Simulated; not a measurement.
# AlHF+ (triplet): wave-function methods side by side, cc-pVDZ, part 2 of 2

Gaussian basis; cc-pVDZ, core rule «outside noble gas», up to 6 orbitals frozen. Earlier steps stand in the parts before.

### 8 CCSDT(Q) on UHF

Contents of in.yaml:

```yaml
crystal:
  periodic: [false, false, false]
  atoms:
    - {symbol: Al, position_ang: [0.000000, -0.115297, 0.645226]}
    - {symbol: F, position_ang: [0.000000, 0.098231, -0.996846]}
    - {symbol: H, position_ang: [0.000000, 1.234843, 1.517246]}
basis:
  gaussian: {orbitals: cc-pVDZ}
total_charge: 1
magnetization: {spin_polarized: true, initial_magnetization: 2}
correlation: {method: ccsdt_q, electrons: outside_noble_gas}
```

Run with:

```sh
$ dft run in.yaml --threads 1 --pin off --events-out ev --progress --plain --max-ram 4096MiB --backend cpu
```

What it wrote:

```text
Functional definition: HF
  name "HF"
  cite "Fock, Z. Phys. 61, 126 (1930) doi:10.1007/BF01340294"
  parent pbe
  exchange = exact_x
  correlation = 0
649 factors; integrals over basis functions are off by at most 1.9e-7 eV
mean field evaluation 1: about -9284.5640 eV, gradient 4.9e1 eV
mean field evaluation 2: about -9284.6258 eV, gradient 4.8e1 eV
mean field evaluation 4: about -9293.6091 eV, gradient 4.2e0 eV
mean field evaluation 8: about -9293.9652 eV, gradient 4.3e-1 eV
mean field evaluation 16: about -9293.9719 eV, gradient 6.1e-6 eV
mean field evaluation 32: about -9292.5718 eV, gradient 6.0e-3 eV
mean field evaluation 64: about -9292.5719 eV, gradient 2.3e-6 eV
mean field evaluation 96: about -9287.5887 eV, gradient 6.3e0 eV
mean field evaluation 128: about -9292.5718 eV, gradient 1.8e-2 eV
mean field evaluation 160: about -9292.8230 eV, gradient 1.3e0 eV
mean field evaluation 192: about -9292.7248 eV, gradient 3.2e0 eV
mean field evaluation 224: about -9292.6291 eV, gradient 3.8e0 eV
mean field evaluation 256: about -9289.0503 eV, gradient 1.6e1 eV
mean field evaluation 288: about -9289.3291 eV, gradient 2.2e0 eV
mean field evaluation 320: about -9290.5802 eV, gradient 5.0e-2 eV
mean field evaluation 352: about -9282.4757 eV, gradient 1.9e1 eV
mean field evaluation 384: about -9292.8392 eV, gradient 1.1e0 eV
mean field evaluation 416: about -9292.8756 eV, gradient 5.5e-1 eV
mean field -9293.97191270 eV, -341.5471681113 hartree, gradient 6.1e-6 eV, S^2 2.002760; 7 other end points of the search recorded, 0 dependent functions left out
determinant -9293.97191270 eV, -341.5471681113 hartree, with singles and doubles -9299.96535322 eV, -341.7674229878 hartree
determinant -9292.57185184 eV, -341.4957168237 hartree, with singles and doubles -9297.90652632 eV, -341.6917624948 hartree
determinant -9290.58035455 eV, -341.4225306483 hartree, with singles and doubles -9296.69652488 eV, -341.6472957622 hartree
6 core orbitals not correlated: weight in the atoms' cores, before any rotation towards them, 1.000 or more for the frozen orbitals, at most 0.000 for the correlated occupied ones
reference -9293.97191270 eV, -341.5471681113 hartree; 6, 4 occupied and 25, 27 virtual orbitals, 649 factors
second order -5.92285965 eV of doubles, -0.00000000 eV of singles
cycle   1  -5.75597167 eV  change    1.7e-1 eV  update   9.4e-2
cycle   2  -5.97784845 eV  change   -2.2e-1 eV  update   5.9e-2
cycle   3  -6.11750009 eV  change   -1.4e-1 eV  update   2.9e-2
cycle   4  -6.15053757 eV  change   -3.3e-2 eV  update   1.7e-2
cycle   5  -6.13687864 eV  change    1.4e-2 eV  update   1.2e-2
cycle   6  -6.14242365 eV  change   -5.5e-3 eV  update   7.2e-3
cycle   7  -6.15512866 eV  change   -1.3e-2 eV  update   4.8e-3
cycle   8  -6.15909858 eV  change   -4.0e-3 eV  update   2.8e-3
cycle   9  -6.15800984 eV  change    1.1e-3 eV  update   2.0e-3
cycle  10  -6.15884713 eV  change   -8.4e-4 eV  update   1.3e-3
cycle  11  -6.15847146 eV  change    3.8e-4 eV  update   1.0e-3
cycle  12  -6.15790894 eV  change    5.6e-4 eV  update   7.4e-4
cycle  13  -6.15847285 eV  change   -5.6e-4 eV  update   4.1e-4
cycle  14  -6.15862270 eV  change   -1.5e-4 eV  update   2.3e-4
cycle  15  -6.15855184 eV  change    7.1e-5 eV  update   1.6e-4
cycle  16  -6.15852708 eV  change    2.5e-5 eV  update   9.2e-5
cycle  17  -6.15856890 eV  change   -4.2e-5 eV  update   5.2e-5
cycle  18  -6.15854765 eV  change    2.1e-5 eV  update   3.1e-5
cycle  19  -6.15853768 eV  change    1.0e-5 eV  update   1.8e-5
cycle  20  -6.15853852 eV  change   -8.4e-7 eV  update   1.2e-5
cycle  21  -6.15853982 eV  change   -1.3e-6 eV  update   6.2e-6
cycle  22  -6.15853658 eV  change    3.2e-6 eV  update   3.8e-6
cycle  23  -6.15853679 eV  change   -2.1e-7 eV  update   2.3e-6
cycle  24  -6.15853658 eV  change    2.1e-7 eV  update   1.4e-6
cycle  25  -6.15853617 eV  change    4.1e-7 eV  update   9.3e-7
perturbative correction -0.01850144 eV, -0.0006799155 hartree
Total energy: -9300.14895031 eV, -341.7741700565 hartree
```

Run time: 15 s. Hardware: 1 thread of AMD EPYC 7R13, shared host.

From the report: ⟨S²⟩ of the determinant 2.003 (pure triplet: 2.00); correlation -6.1770 eV; T1 0.035; largest double amplitude 0.04.

### 9 CCSDTQ on ROHF

in.yaml: that of step 8 with these lines changed.

```diff
@@ -9,3 +9,3 @@
 total_charge: 1
-magnetization: {spin_polarized: true, initial_magnetization: 2}
-correlation: {method: ccsdt_q, electrons: outside_noble_gas}
+magnetization: {spin_polarized: false, initial_magnetization: 2}
+correlation: {method: ccsdtq, electrons: outside_noble_gas}
```

Run with:

```sh
$ dft run in.yaml --threads 2 --pin off --events-out ev --progress --plain --max-ram 24576MiB --backend cuda --devices 0, --max-vram 18GiB
```

What it wrote:

```text
Functional definition: HF
  name "HF"
  cite "Fock, Z. Phys. 61, 126 (1930) doi:10.1007/BF01340294"
  parent pbe
  exchange = exact_x
  correlation = 0
649 factors; integrals over basis functions are off by at most 1.9e-7 eV
mean field evaluation 1: about -9284.2877 eV, gradient 6.8e1 eV
mean field evaluation 2: about -9284.3444 eV, gradient 6.8e1 eV
mean field evaluation 4: about -9292.4123 eV, gradient 2.3e1 eV
mean field evaluation 8: about -9293.9481 eV, gradient 9.9e-1 eV
mean field evaluation 16: about -9284.2874 eV, gradient 6.8e1 eV
mean field evaluation 32: about -9289.5158 eV, gradient 3.2e-3 eV
mean field evaluation 64: about -9289.7644 eV, gradient 1.9e0 eV
mean field evaluation 96: about -9283.5631 eV, gradient 2.1e1 eV
mean field evaluation 128: about -9292.6365 eV, gradient 1.5e0 eV
mean field evaluation 160: about -9288.6048 eV, gradient 1.1e1 eV
mean field evaluation 192: about -9286.7828 eV, gradient 1.1e0 eV
mean field evaluation 224: about -9288.3421 eV, gradient 2.1e1 eV
mean field evaluation 256: about -9292.4274 eV, gradient 3.9e-3 eV
mean field evaluation 288: about -9286.3763 eV, gradient 1.3e1 eV
mean field evaluation 320: about -9287.0620 eV, gradient 3.2e-4 eV
mean field evaluation 352: about -9285.9852 eV, gradient 3.6e-3 eV
mean field evaluation 384: about -9286.0478 eV, gradient 4.4e0 eV
mean field evaluation 416: about -9282.4882 eV, gradient 1.3e1 eV
mean field evaluation 448: about -9292.3932 eV, gradient 6.0e0 eV
mean field evaluation 480: about -9287.7418 eV, gradient 2.9e-3 eV
mean field evaluation 512: about -9289.4861 eV, gradient 1.3e1 eV
mean field -9293.95359452 eV, -341.5464949308 hartree, gradient 5.4e-6 eV, S^2 2.000000; 11 other end points of the search recorded, 0 dependent functions left out
mean field evaluation 544: about -9293.9706 eV, gradient 1.9e-1 eV
mean field evaluation 576: about -9289.2803 eV, gradient 2.0e1 eV
mean field evaluation 608: about -9292.9888 eV, gradient 2.5e0 eV
determinant -9293.95359452 eV, -341.5464949308 hartree, with singles and doubles -9299.96274930 eV, -341.7673272956 hartree
determinant -9292.64795870 eV, -341.4985136990 hartree, with singles and doubles -9298.07437126 eV, -341.6979306825 hartree
determinant -9292.42739455 eV, -341.4904081162 hartree, with singles and doubles -9297.90180321 eV, -341.6915889238 hartree
determinant -9292.42676785 eV, -341.4903850853 hartree, with singles and doubles -9299.51224963 eV, -341.7507717381 hartree
determinant -9290.56712323 eV, -341.4220444060 hartree, with singles and doubles -9296.69654942 eV, -341.6472966639 hartree
determinant -9289.51583552 eV, -341.3834102952 hartree, with singles and doubles -9295.37615349 eV, -341.5987730084 hartree
determinant -9289.46441530 eV, -341.3815206372 hartree, with singles and doubles -9295.41126737 eV, -341.6000634198 hartree
determinant -9293.95359452 eV, -341.5464949308 hartree, with singles and doubles -9299.97266413 eV, -341.7676916590 hartree
determinant -9292.42676785 eV, -341.4903850853 hartree, with singles and doubles -9299.93388399 eV, -341.7662665150 hartree
6 core orbitals not correlated: weight in the atoms' cores, before any rotation towards them, 1.000 or more for the frozen orbitals, at most 0.000 for the correlated occupied ones
reference -9293.95359452 eV, -341.5464949308 hartree; 6, 4 occupied and 25, 27 virtual orbitals, 649 factors
second order -5.91865413 eV of doubles, -0.00844338 eV of singles
cycle   1  -5.76221114 eV  change    1.7e-1 eV  update   9.5e-2
cycle   2  -6.00015420 eV  change   -2.4e-1 eV  update   6.0e-2
cycle   3  -6.14015948 eV  change   -1.4e-1 eV  update   3.2e-2
cycle   4  -6.17510437 eV  change   -3.5e-2 eV  update   2.1e-2
cycle   5  -6.16164465 eV  change    1.3e-2 eV  update   1.5e-2
cycle   6  -6.17092586 eV  change   -9.3e-3 eV  update   1.3e-2
cycle   7  -6.18807918 eV  change   -1.7e-2 eV  update   9.6e-3
cycle   8  -6.18860154 eV  change   -5.2e-4 eV  update   7.3e-3
cycle   9  -6.18721992 eV  change    1.4e-3 eV  update   6.2e-3
cycle  10  -6.19019280 eV  change   -3.0e-3 eV  update   2.9e-3
cycle  11  -6.18963420 eV  change    5.6e-4 eV  update   2.1e-3
cycle  12  -6.18919783 eV  change    4.4e-4 eV  update   2.4e-3
cycle  13  -6.18943316 eV  change   -2.4e-4 eV  update   9.7e-4
cycle  14  -6.18970382 eV  change   -2.7e-4 eV  update   1.0e-3
cycle  15  -6.18948536 eV  change    2.2e-4 eV  update   1.2e-3
cycle  16  -6.18934485 eV  change    1.4e-4 eV  update   3.2e-4
cycle  17  -6.18940126 eV  change   -5.6e-5 eV  update   2.8e-4
cycle  18  -6.18939332 eV  change    7.9e-6 eV  update   1.6e-4
cycle  19  -6.18939512 eV  change   -1.8e-6 eV  update   1.6e-4
cycle  20  -6.18938934 eV  change    5.8e-6 eV  update   4.7e-5
cycle  21  -6.18937436 eV  change    1.5e-5 eV  update   6.5e-5
cycle  22  -6.18935256 eV  change    2.2e-5 eV  update   3.8e-5
cycle  23  -6.18934100 eV  change    1.2e-5 eV  update   3.7e-5
cycle  24  -6.18933593 eV  change    5.1e-6 eV  update   3.2e-5
cycle  25  -6.18933599 eV  change   -5.9e-8 eV  update   9.7e-6
cycle  26  -6.18933626 eV  change   -2.7e-7 eV  update   3.6e-6
cycle  27  -6.18933587 eV  change    3.9e-7 eV  update   6.6e-6
cycle  28  -6.18933592 eV  change   -5.7e-8 eV  update   2.0e-6
cycle  29  -6.18933573 eV  change    2.0e-7 eV  update   1.3e-6
cycle  30  -6.18933554 eV  change    1.8e-7 eV  update   1.0e-6
Total energy: -9300.14293007 eV, -341.7739488167 hartree
```

It took 2.3 min on 1 × H100 (card shared with other runs) with 2 threads of AMD EPYC 7R13, shared host; peak host memory 0.82 GiB.

From the report: correlation -6.1893 eV; T1 0.039; largest double amplitude 0.04.

### 10 CCSDTQ on UHF

in.yaml: that of step 9 with these lines changed.

```diff
@@ -9,3 +9,3 @@
 total_charge: 1
-magnetization: {spin_polarized: false, initial_magnetization: 2}
+magnetization: {spin_polarized: true, initial_magnetization: 2}
 correlation: {method: ccsdtq, electrons: outside_noble_gas}
```

The command is unchanged.

What it wrote:

```text
Functional definition: HF
  name "HF"
  cite "Fock, Z. Phys. 61, 126 (1930) doi:10.1007/BF01340294"
  parent pbe
  exchange = exact_x
  correlation = 0
649 factors; integrals over basis functions are off by at most 1.9e-7 eV
mean field evaluation 1: about -9284.5640 eV, gradient 4.9e1 eV
mean field evaluation 2: about -9284.6258 eV, gradient 4.8e1 eV
mean field evaluation 4: about -9293.6091 eV, gradient 4.2e0 eV
mean field evaluation 8: about -9293.9652 eV, gradient 4.3e-1 eV
mean field evaluation 16: about -9293.9719 eV, gradient 6.1e-6 eV
mean field evaluation 32: about -9292.5718 eV, gradient 6.0e-3 eV
mean field evaluation 64: about -9292.5719 eV, gradient 2.3e-6 eV
mean field evaluation 96: about -9287.5887 eV, gradient 6.3e0 eV
mean field evaluation 128: about -9292.5718 eV, gradient 1.8e-2 eV
mean field evaluation 160: about -9292.8230 eV, gradient 1.3e0 eV
mean field evaluation 192: about -9292.7248 eV, gradient 3.2e0 eV
mean field evaluation 224: about -9292.6290 eV, gradient 3.8e0 eV
mean field evaluation 256: about -9289.0503 eV, gradient 1.6e1 eV
mean field evaluation 288: about -9289.3291 eV, gradient 2.2e0 eV
mean field evaluation 320: about -9290.5802 eV, gradient 5.0e-2 eV
mean field evaluation 352: about -9282.4757 eV, gradient 1.9e1 eV
mean field evaluation 384: about -9292.8392 eV, gradient 1.1e0 eV
mean field evaluation 416: about -9292.8756 eV, gradient 5.5e-1 eV
mean field -9293.97191270 eV, -341.5471681113 hartree, gradient 6.1e-6 eV, S^2 2.002760; 7 other end points of the search recorded, 0 dependent functions left out
determinant -9293.97191270 eV, -341.5471681113 hartree, with singles and doubles -9299.96535227 eV, -341.7674229529 hartree
determinant -9292.57185184 eV, -341.4957168237 hartree, with singles and doubles -9297.90652554 eV, -341.6917624662 hartree
determinant -9290.58035455 eV, -341.4225306483 hartree, with singles and doubles -9296.69652422 eV, -341.6472957379 hartree
6 core orbitals not correlated: weight in the atoms' cores, before any rotation towards them, 1.000 or more for the frozen orbitals, at most 0.000 for the correlated occupied ones
reference -9293.97191270 eV, -341.5471681113 hartree; 6, 4 occupied and 25, 27 virtual orbitals, 649 factors
second order -5.92285965 eV of doubles, -0.00000000 eV of singles
cycle   1  -5.75597313 eV  change    1.7e-1 eV  update   9.4e-2
cycle   2  -5.99210425 eV  change   -2.4e-1 eV  update   6.1e-2
cycle   3  -6.12889002 eV  change   -1.4e-1 eV  update   3.1e-2
cycle   4  -6.16031934 eV  change   -3.1e-2 eV  update   2.0e-2
cycle   5  -6.14726661 eV  change    1.3e-2 eV  update   1.3e-2
cycle   6  -6.15532271 eV  change   -8.1e-3 eV  update   1.2e-2
cycle   7  -6.17113132 eV  change   -1.6e-2 eV  update   9.0e-3
cycle   8  -6.17124535 eV  change   -1.1e-4 eV  update   7.1e-3
cycle   9  -6.16991072 eV  change    1.3e-3 eV  update   5.8e-3
cycle  10  -6.17256917 eV  change   -2.7e-3 eV  update   2.6e-3
cycle  11  -6.17184813 eV  change    7.2e-4 eV  update   2.0e-3
cycle  12  -6.17144606 eV  change    4.0e-4 eV  update   2.5e-3
cycle  13  -6.17170645 eV  change   -2.6e-4 eV  update   9.5e-4
cycle  14  -6.17197989 eV  change   -2.7e-4 eV  update   9.4e-4
cycle  15  -6.17178557 eV  change    1.9e-4 eV  update   1.0e-3
cycle  16  -6.17166878 eV  change    1.2e-4 eV  update   2.8e-4
cycle  17  -6.17172320 eV  change   -5.4e-5 eV  update   2.7e-4
cycle  18  -6.17171852 eV  change    4.7e-6 eV  update   1.8e-4
cycle  19  -6.17171988 eV  change   -1.4e-6 eV  update   1.4e-4
cycle  20  -6.17171421 eV  change    5.7e-6 eV  update   4.4e-5
cycle  21  -6.17169720 eV  change    1.7e-5 eV  update   6.8e-5
cycle  22  -6.17167868 eV  change    1.9e-5 eV  update   3.4e-5
cycle  23  -6.17166770 eV  change    1.1e-5 eV  update   3.2e-5
cycle  24  -6.17166451 eV  change    3.2e-6 eV  update   2.9e-5
cycle  25  -6.17166507 eV  change   -5.5e-7 eV  update   6.4e-6
cycle  26  -6.17166563 eV  change   -5.6e-7 eV  update   5.4e-6
cycle  27  -6.17166566 eV  change   -3.4e-8 eV  update   4.4e-6
cycle  28  -6.17166579 eV  change   -1.3e-7 eV  update   1.8e-6
cycle  29  -6.17166571 eV  change    8.4e-8 eV  update   1.2e-6
Total energy: -9300.14357841 eV, -341.7739726428 hartree
```

It took 70 s on 1 × H100 (card shared with other runs) with 2 threads of AMD EPYC 7R13, shared host; peak host memory 0.83 GiB.

From the report: ⟨S²⟩ of the determinant 2.003 (pure triplet: 2.00); correlation -6.1717 eV; T1 0.035; largest double amplitude 0.04.

### 11 Misses and costs

The yardstick is UCCSDTQ, where the cluster series has nearly closed. Rows without a time come out of other runs: HF, MP2 and CCSD of CCSD(T), CCSDT of CCSDT(Q).

Differences are taken before rounding.

```
   method  energy from the lowest RHF (kcal/mol)  from UCCSDTQ (kcal/mol)           time
      RHF                                   0.00                  +142.75               
      UHF                                  -0.42                  +142.33               
     RMP2                                -136.68                    +6.07               
     UMP2                                -137.01                    +5.74               
     CISD                                -132.92                    +9.83          1.4 s
    RCCSD                                -138.80                    +3.95               
    UCCSD                                -138.83                    +3.92               
 RCCSD(T)                                -141.97                    +0.78          3.6 s
 UCCSD(T)                                -142.00                    +0.75          3.7 s
  BCCD(T)                                -142.07                    +0.68          3.7 s
   RCCSDT                                -142.44                    +0.31               
   UCCSDT                                -142.45                    +0.30               
RCCSDT(Q)                                -142.65                    +0.10           18 s
UCCSDT(Q)                                -142.87                    -0.12           15 s
  RCCSDTQ                                -142.73                    +0.01  2.3 min (GPU)
  UCCSDTQ                                -142.75                        0     70 s (GPU)
```

Some runs used a GPU and others CPU threads alone; cost is compared among the CPU runs only.

Among the levels timed on like hardware, those that no quicker one beats, quickest first: CISD (1.4 s, +9.83 kcal/mol); RCCSD(T) (3.6 s, +0.78 kcal/mol); UCCSD(T) (3.7 s, +0.75 kcal/mol); BCCD(T) (3.7 s, +0.68 kcal/mol); UCCSDT(Q) (15 s, -0.12 kcal/mol); RCCSDT(Q) (18 s, +0.10 kcal/mol).

### 12 Results

What follows sums up all 2 parts.

| quantity | value |
| --- | --- |
| UCCSDTQ below the RHF energy | -6.1902 eV |
| RMP2 from UCCSDTQ | +6.07 kcal/mol |
| UMP2 from UCCSDTQ | +5.74 kcal/mol |
| RCCSD from UCCSDTQ | +3.95 kcal/mol |
| RCCSD(T) from UCCSDTQ | +0.78 kcal/mol |
| UCCSD(T) from UCCSDTQ | +0.75 kcal/mol |
| RCCSDT(Q) from UCCSDTQ | +0.10 kcal/mol |
| UCCSDT(Q) from UCCSDTQ | -0.12 kcal/mol |
| levels within 1 kcal/mol (43 meV) | RCCSD(T), UCCSD(T), BCCD(T), RCCSDT, UCCSDT, RCCSDT(Q), UCCSDT(Q), RCCSDTQ |
| T1 diagnostic | 0.036 |

RCCSD(T) misses by +0.78 kcal/mol, 0.5 % of the correlation energy. These misses are within one basis, not against nature; the frozen cores of restricted and unrestricted runs differ, which can shift their rows.

RCCSDT(Q) reaches 0.10 kcal/mol from the reference in 18 s; the quickest level in the cost chart, CISD, takes 1.4 s and misses by 9.83 kcal/mol.
